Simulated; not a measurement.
# BH₃ (singlet): trial inputs and their diagnosis

3 inputs are run for BH₃ (singlet) as typed; the log has to tell whether the result can be used and what must change.

Method: the settings change from run to run; program: unnamed code, Gaussian basis.

21 further runs of the same task are left out: 5 for a known fault of the program, 8 that didn't finish, 8 set aside as unsound or not needed.

### 1 The system

The geometry is a PBE0/def2-TZVP stationary point (not a proven minimum).

4 atoms, charge 0, spin multiplicity 1.

Atoms are counted from 1 here; the program's logs count them from 0.

Bond lengths: B1–H2 1.193 Å, B1–H3 1.193 Å, B1–H4 1.193 Å. Angles: H2–B1–H3 120.0°, H2–B1–H4 120.0°, H3–B1–H4 120.0°.

### 2 Attempt 1

Contents of in.yaml:

```yaml
crystal:
  periodic: [false, false, false]
  atoms:
    - {symbol: B, position_ang: [0.000000, 0.000000, 0.000000]}
    - {symbol: H, position_ang: [1.193377, 0.014556, -0.000258]}
    - {symbol: H, position_ang: [-0.609294, 1.026213, -0.002837]}
    - {symbol: H, position_ang: [-0.584082, -1.040768, 0.003095]}
basis:
  gaussian: {orbitals: cc-pVDZ}
correlation: {method: fic_mrcisd_q, electrons: valence, active_space: {window: {electrons: 2, orbitals: 2}, places: [1, 2]}}
```

Started as:

```console
dft run in.yaml --threads 1 --pin off --events-out ev --progress --plain --max-ram 2393MiB
```

The log of the run:

```text
Error: invalid value for `correlation.active_space`: name one of window, places and ras
```

Wall time 0.03 s (1 thread of Arm Neoverse V2, shared host).

What is wrong: The run was refused. The active space is defined twice. Cure: keep one definition.

### 3 Attempt 2

Contents of in.yaml:

```yaml
crystal:
  periodic: [false, false, false]
  atoms:
    - {symbol: B, position_ang: [0.000000, 0.000000, 0.000000]}
    - {symbol: H, position_ang: [1.193377, 0.014556, -0.000258]}
    - {symbol: H, position_ang: [-0.609294, 1.026213, -0.002837]}
    - {symbol: H, position_ang: [-0.584082, -1.040768, 0.003095]}
basis:
  gaussian: {orbitals: def2-SVPD}
magnetization: {spin_polarized: false}
correlation: {method: mp2, frozen_orbitals: {B: 9}}
output: {forces: true}
```

The command is unchanged.

The log of the run:

```text
Functional definition: HF
  name "HF"
  cite "Fock, Z. Phys. 61, 126 (1930) doi:10.1007/BF01340294"
  parent pbe
  exchange = exact_x
  correlation = 0
Error: "frozen_orbitals" has no count for H
```

Run time: 0.03 s. Hardware: 1 thread of Arm Neoverse V2, shared host.

**Diagnosis.** The run was refused. The frozen-orbital counts are incomplete or too large. Fix: leave frozen_orbitals out, or give each element a count that its core has.

### 4 Attempt 3

Contents of in.yaml:

```yaml
crystal:
  periodic: [false, false, false]
  atoms:
    - {symbol: B, position_ang: [0.000000, 0.000000, 0.000000]}
    - {symbol: H, position_ang: [1.193377, 0.014556, -0.000258]}
    - {symbol: H, position_ang: [-0.609294, 1.026213, -0.002837]}
    - {symbol: H, position_ang: [-0.584082, -1.040768, 0.003095]}
basis:
  gaussian: {orbitals: 6-31G}
correlation: {method: fic_mrcisd_q, electrons: all, active_space: {window: {electrons: 2, orbitals: 2}, states: [{multiplicity: 1, irrep: Sigma, weights: [1]}]}}
```

Launched as before.

The log of the run:

```text
Functional definition: HF
  name "HF"
  cite "Fock, Z. Phys. 61, 126 (1930) doi:10.1007/BF01340294"
  parent pbe
  exchange = exact_x
  correlation = 0
the irreps are read with x along [0.000, 0.003, 1.000], y along [-0.012, 1.000, -0.003] and z along [-1.000, -0.012, 0.000] of the geometry given
342 factors; integrals over basis functions are off by at most 9.0e-8 eV
mean field evaluation 1: about -717.4127 eV, gradient 8.6e0 eV
mean field evaluation 2: about -717.4062 eV, gradient 8.6e0 eV
mean field evaluation 4: about -717.7467 eV, gradient 2.1e-1 eV
mean field evaluation 8: about -717.7467 eV, gradient 1.8e-4 eV
mean field -717.74674190 eV, -26.3767062588 hartree, gradient 2.6e-6 eV, S^2 0.000000; 0 other end points of the search recorded, 0 dependent functions left out
reference -717.74674190 eV, -26.3767062588 hartree; 4, 4 occupied and 11, 11 virtual orbitals, 342 factors
Error: the irrep Sigma is not accepted for these orbitals, which take A1, B1, B2, A2, or 1 to 4
```

It took 0.06 s on 1 thread of Arm Neoverse V2, shared host.

What is wrong: The run stopped with an error. The symmetry label isn't in the molecule's group. Cure: name an irrep that the log lists.

### 5 Summary

| attempt | level | ended | cause | time |
| --- | --- | --- | --- | --- |
| 1 | MRCISD+Q(2,2)/cc-pVDZ | refused | the active space is defined twice | 0.03 s |
| 2 | MP2 on RHF/def2-SVPD | refused | the frozen-orbital counts are incomplete or too large | 0.03 s |
| 3 | MRCISD+Q(2,2)/6-31G | stopped by an error | the symmetry label isn't in the molecule's group | 0.06 s |

2 refused, 1 stopped by an error.
